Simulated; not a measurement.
Task: BeTe (zinc blende, F-43m) is relaxed with DFT-HSE06 with PAW potentials. What lattice parameters of the conventional cell result?

Result: a = 5.631 Å.

Task: Is it a metal or does it have a gap at this level?

Result: A gap of 2.66 eV, indirect.

Measured, for comparison: gap (eV) 2.80 [temperature not stated; as given in arXiv:1807.05623] against 2.66 (no spin–orbit coupling); a (Å) 5.626 [temperature not stated; as given in Fabio Bernardini, Maria Peressi, Vincenzo Fiorentini, Physical review. B, Condensed matter (2000), arXiv:cond-mat/0007180] against 5.631. The calculation is for a static lattice.

The HSE06 relaxation kept the symmetry of its start. The hybrid was solved on a coarse mesh, the path and, where they were found, the r²SCAN edge points; its band edges are the extreme levels among these. Scalar-relativistic: spin–orbit coupling is off unless named, which matters more the heavier the elements.

Potentials: the later of the program's two PAW sets.
